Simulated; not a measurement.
**Ladder of methods for the elastic constant C44 of hcp Ti**

Reference value: 51 GPa (measured, 4 K, not corrected to a static lattice; as tabulated in Ferrari et al. (2019), arXiv:1905.01197).

Task: Which of these levels comes closest to the reference?
A) PBEsol
B) LDA
C) PBE
D) r²SCAN

Result: D, r²SCAN

```tsv
level (code)	value (GPa)	cell (Å³/atom)	difference (%)
LDA	36.5	16.10	-28
PBE	44.3	17.39	-13.1
PBEsol	43.0	16.73	-15.7
r²SCAN	51.7	17.31	+1.4
```

Closest of these to the reference: r²SCAN (+1.4 %). Farthest off: LDA (-28 %). Of these only r²SCAN lands within 10 %.

The measured value isn't corrected to a static lattice, so vibrations enter the comparison.  Each level is taken at its own relaxed cell. Cutoffs differ between the levels. The program's density-functional and Hartree–Fock values are scalar-relativistic unless marked +SOC, with PAW data made under PBE.

Differences are worked out from the printed values.
